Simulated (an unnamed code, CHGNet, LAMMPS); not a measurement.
## Zinc-blende InP, elastic constant C44

Reference value: 45.6 GPa (measured, temperature not stated, no zero-point or thermal correction; as tabulated in Oses et al. (2018), arXiv:1811.08464).

```
level (code)                      value (GPa)  cell (Å³/atom)  difference (%)
--------------------------------  -----------  --------------  --------------
Vashishta InP.vashishta (LAMMPS)         37.1           25.26           -18.6
CHGNet 0.3.0                             14.2           26.43             -69
LDA (unnamed code)                             45.4           24.73            -0.4
PBE (unnamed code)                             41.4           26.45            -9.2
r²SCAN (unnamed code)                          45.9           25.77            +0.7
LC-ωPBE (unnamed code)                         55.7           24.44             +22
r²SCAN0 (unnamed code)                         50.0           25.32            +9.6
r²SCANh (unnamed code)                         47.6           25.57            +4.4
Hartree–Fock (unnamed code)                    56.8           26.72             +25
```

Leaving aside Vashishta InP.vashishta (such potentials are often fitted to it): The reference's temperature isn't stated, so close values are not ranked against it. Off by more than 25 %, or 35 % on the side where a correction would as a rule narrow the miss (bounds picked here): CHGNet 0.3.0 (-69 %).

The reference isn't brought to a static lattice, while the calculations are for one, so the differences are not the levels' errors alone. A static lattice is as a rule stiffer than a warm one, by over a tenth in soft solids.  Each level is taken at its own relaxed cell. Cutoffs and k meshes differ between the levels. The unnamed code's density-functional and Hartree–Fock values are scalar-relativistic unless marked +SOC, with PAW data made under PBE.

Empirical potentials (Vashishta InP.vashishta) are fitted to chosen data: where that held the value shown, agreement is built in, and what lay outside the fit can be far off. Machine-learned potentials (CHGNet 0.3.0) are trained on DFT data: a solid inside that data is no test of them.

Differences are worked out from the printed values.

The unnamed code is a quantum-chemistry and plane-wave program.
